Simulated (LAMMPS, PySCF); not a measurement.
# Rock-salt MgO: properties by level of theory

Reference values: lattice constant a 4.189 Å (measured, static lattice: zero-point anharmonic expansion removed; as tabulated in Mejia-Rodriguez and Trickey (2018), arXiv:1807.09216); bulk modulus 170 GPa (measured, 0 K value with the zero-point phonon effect removed; as tabulated in Mejia-Rodriguez and Trickey (2018), arXiv:1807.09216).

```
level (code)                                 lattice parameter a (Å)  bulk modulus B0 (GPa)
-------------------------------------------  -----------------------  ---------------------
ionic model binks1994 (shell model, LAMMPS)                    4.212                    239
PBE (PySCF)                                                    4.257                    149
Hartree–Fock (PySCF)                                           4.182                    183
CCSD (PySCF)                                                   4.226                    160
```

Differences from the reference values (errors of the level alone only where the reference is corrected to a static lattice):

```
level                  lattice constant a (%)  bulk modulus (%)
---------------------  ----------------------  ----------------
ionic model binks1994                   +0.55               +41
PBE                                     +1.62             -12.4
Hartree–Fock                            -0.17              +7.6
CCSD                                    +0.88              -5.9
```

Nearest: lattice constant a, Hartree–Fock; bulk modulus, CCSD or Hartree–Fock. Empirical potentials aren't ranked on values they can be fitted to.

Empirical potentials (ionic model binks1994) are fitted to chosen data: where that held the value shown, agreement is built in, and what lay outside the fit can be far off.

Differences are worked out from the printed values.

The CCSD run leaves the Mg 2s and 2p electrons uncorrelated, so its differences include that omission and aren't those of full CCSD. The PySCF values carry numerical uncertainties of at least 0.02 Å and 3 %, so close rankings are tentative.

Static lattice: no zero-point or thermal effects.
